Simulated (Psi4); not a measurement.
**M06-L/aug-cc-pVTZ run of HOF (hypofluorous acid)**

What is the vertical singlet–triplet gap of HOF (hypofluorous acid) at M06-L/aug-cc-pVTZ? 

Program for the calculation: Psi4 1.11.

**Experimental background.**

NIST CCCBDB; in doubt, as an older value, an estimate or one at odds with other calculations quotes, for the gas: dipole moment 2.23 D.

How close the calculation comes is told below.

### Step 1. The molecule

HOF: 3 atoms, total charge 0, spin state singlet. As SMILES, `OF`. The coordinates come from a PBE0-D4/def2-TZVP relaxation.

Bond lengths: O1–F2 1.406 Å, O1–H3 0.969 Å. Angles: F2–O1–H3 99.1°.

### Step 2. Energy and gradient at M06-L/aug-cc-pVTZ

The input, calc.in:

```
memory 2200 mb

molecule molecule1 {
  0 1
  O      0.430590    -0.210340     0.216330
  F     -0.221910     1.014620    -0.010980
  H     -0.208690    -0.804280    -0.205350
  symmetry c1
}

set {
  puream true
  e_convergence 1e-09
  d_convergence 1e-08
  scf_type pk
  dft_radial_points 99
  dft_spherical_points 590
}

result, w = gradient("m06-l/aug-cc-pVTZ", return_wfn=True)
oeprop(w, "QUADRUPOLE", "MULLIKEN_CHARGES", "WIBERG_LOWDIN_INDICES")
```

The run is started by

```sh
$ psi4 -i calc.in -o calc.out -n 1
```

calc.out:

```text
[...]
  Running in c1 symmetry.
[...]
  Nuclear repulsion =   34.062701107921029
[...]
  Multiplicity = 1
[...]
  Nalpha       = 9
  Nbeta        = 9
[...]
    Number of basis functions: 115
[...]
   @RKS iter   1:  -175.50859486570536   -3.02149e-01   3.79519e-03 ADIIS/DIIS
[...]
   @RKS iter  10:  -175.57313298247780   -9.86233e-12   9.65468e-09 DIIS
[...]
    Orbital Energies [Eh]
    ---------------------
    Doubly Occupied:
       1A    -24.551590     2A    -19.082096     3A     -1.231689
       4A     -0.948340     5A     -0.542362     6A     -0.467104
       7A     -0.431693     8A     -0.345047     9A     -0.276369
[...]
  @RKS Final Energy:  -175.57313298247780
   => Energetics <=
    Nuclear Repulsion Energy =             34.0627011079210291
    One-Electron Energy =                -311.0516976727942620
    Two-Electron Energy =                 120.7096411096389943
    DFT Exchange-Correlation Energy =     -19.2937775272435772
    Empirical Dispersion Energy =           0.0000000000000000
    VV10 Nonlocal Energy =                  0.0000000000000000
    Total Energy =                       -175.5731329824778015
[...]
  -Total Gradient:
     Atom            X                  Y                   Z
    ------   -----------------  -----------------  -----------------
       1       -0.007594737278     0.014260212406     0.000000000000
       2        0.007807093847    -0.014195109758     0.000000000000
       3       -0.000202119089    -0.000072798397     0.000000000000
[...]
 Multipole Moments:
 ------------------------------------------------------------------------------------
     Multipole            Electronic (a.u.)      Nuclear  (a.u.)        Total (a.u.)
 ------------------------------------------------------------------------------------
 L = 1.  Multiply by 2.5417464519 to convert [e a0] to [Debye]
 Dipole X            :         -0.3236890           -0.0741923           -0.3978813
 Dipole Y            :          1.1134342           -1.7197104           -0.6062762
 Dipole Z            :          0.0000000            0.0000000            0.0000000
 Magnitude           :                                                    0.7251761
 L = 2.  Multiply by 1.3450342976 to convert [e a0^2] to [Debye ang]
 Quadrupole XX       :        -15.4521773            7.5565772           -7.8956001
 Quadrupole XY       :         11.9586094          -10.9651301            0.9934793
[...]
  Mulliken Charges: (a.u.)
   Center  Symbol    Alpha    Beta     Spin     Total
       1     O     4.10024  4.10024  0.00000 -0.20048
       2     F     4.56660  4.56660  0.00000 -0.13320
       3     H     0.33316  0.33316  0.00000  0.33368
   Total alpha =  9.00000, Total beta =  9.00000, Total charge =  0.00000
  Wiberg Bond Indices using Orthogonal Lowdin Orbitals:
[...]
```

Wall time 31 s (1 thread of Intel Xeon Platinum 8488C (Sapphire Rapids), shared host); peak memory 0.79 GiB.

### Step 3. The triplet: the energy at UM06-L/aug-cc-pVTZ

The input, calc.dat:

```
memory 2200 MB

molecule system {
  0 3
  O
  F 1 1.406397
  H 1 0.969153 2 99.05738
  units angstrom
  symmetry c1
}

set globals {
  basis aug-cc-pVTZ
  reference uks
  puream true
  e_convergence 1e-09
  d_convergence 1e-08
  scf_type pk
  dft_radial_points 99
  dft_spherical_points 590
  maxiter 100
}

energy('m06-l')
```

The run is started by

```sh
$ psi4 -n 1 calc.dat calc.out
```

calc.out:

```text
[...]
  Running in c1 symmetry.
[...]
  Nuclear repulsion =   34.062705558208670
[...]
  Multiplicity = 3
[...]
  Nalpha       = 10
  Nbeta        = 8
[...]
    Number of basis functions: 115
[...]
   @UKS iter   1:  -175.36088077042882   -1.54434e-01   3.97983e-03 DIIS/ADIIS
[...]
   @UKS iter  13:  -175.43837098901110   -1.02318e-12   3.31777e-09 DIIS
[...]
   @S^2 Observed:                2.011850517E+00
[...]
    Orbital Energies [Eh]
    ---------------------
    Alpha Occupied:
       1A    -24.517980     2A    -19.091303     3A     -1.248218
       4A     -1.002883     5A     -0.564029     6A     -0.493962
       7A     -0.476517     8A     -0.353108     9A     -0.341317
      10A     -0.138428
    Alpha Virtual:
      11A     -0.026082    12A      0.055370    13A      0.068959
      14A      0.086599    15A      0.098111    16A      0.164429
      17A      0.169879    18A      0.170254    19A      0.192391
      20A      0.199983    21A      0.262850    22A      0.286272
      23A      0.331260    24A      0.487549    25A      0.561218
[...]
  @UKS Final Energy:  -175.43837098901110
   => Energetics <=
    Nuclear Repulsion Energy =             34.0627055582086697
    One-Electron Energy =                -311.0542909992999512
    Two-Electron Energy =                 120.9021693622674860
    DFT Exchange-Correlation Energy =     -19.3489549101873202
    Empirical Dispersion Energy =           0.0000000000000000
    VV10 Nonlocal Energy =                  0.0000000000000000
    Total Energy =                       -175.4383709890111049
[...]
 Multipole Moments:
 ------------------------------------------------------------------------------------
     Multipole            Electronic (a.u.)      Nuclear  (a.u.)        Total (a.u.)
 ------------------------------------------------------------------------------------
 L = 1.  Multiply by 2.5417464519 to convert [e a0] to [Debye]
 Dipole X            :          0.2720783           -0.8972517           -0.6251735
 Dipole Y            :         -1.0117858            1.4689612            0.4571754
 Dipole Z            :         -0.0000000            0.0000000           -0.0000000
 Magnitude           :                                                    0.7745006
[...]
```

Run time: 35 s. Hardware: 1 thread of Intel Xeon Platinum 8488C (Sapphire Rapids), shared host; peak memory 0.78 GiB.

### Step 4. Results

At M06-L/aug-cc-pVTZ:

```
                                        quantity          value
                           singlet: total energy  -175.57313 Eh
                          singlet: dipole moment         1.84 D
                            singlet: HOMO energy       -7.52 eV
                            singlet: LUMO energy       -2.23 eV
                          singlet: HOMO–LUMO gap        5.29 eV
               singlet: largest force on an atom     0.833 eV/Å
                           triplet: total energy  -175.43837 Eh
                          triplet: dipole moment         1.97 D
     triplet: HOMO energy (highest over α and β)       -3.77 eV
                                   triplet: ⟨S²⟩          2.012
vertical energy of the triplet above the singlet       3.667 eV
```

At this shape the triplet lies 3.67 eV (85 kcal/mol) above the singlet. The largest force (singlet) is 0.83 eV/Å: the shape isn't a stationary point for this species at this level. Mulliken charges (singlet) run from -0.20 on O1 to +0.33 on H3; in a basis this large or diffuse they mean little. At M06-L/aug-cc-pVTZ: The measured dipole moment is 2.23 D (NIST CCCBDB; in doubt, as an older value, an estimate or one at odds with other calculations); the computed value is 0.39 D (17 %) too low.
